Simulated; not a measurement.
Results of r²SCAN (plane waves, PAW) for antifluorite Mg2Si.

Run with plane-wave cutoff 500 eV, 12×12×12 k mesh, Fermi–Dirac smearing 0.05 eV, scalar-relativistic PAW data made under PBE.

Computed at the level's own relaxed cell.

Predict the volume per atom, equilibrium lattice constant a and band gap.


* **volume per atom**: 21.22 Å³/atom
* **equilibrium lattice constant a**: 6.338 Å
* **band gap**: 0.45 eV (on the SCF k mesh)

Measured, for comparison: band gap 0.77 eV (temperature not stated, not corrected to a static lattice, indirect, Γ–X; as tabulated in Ryu et al. (2019), arXiv:1905.06140). Computed (rounded) less measured: band gap -0.32 eV.

Computed values are for the static lattice.

The program is a quantum-chemistry and plane-wave code.
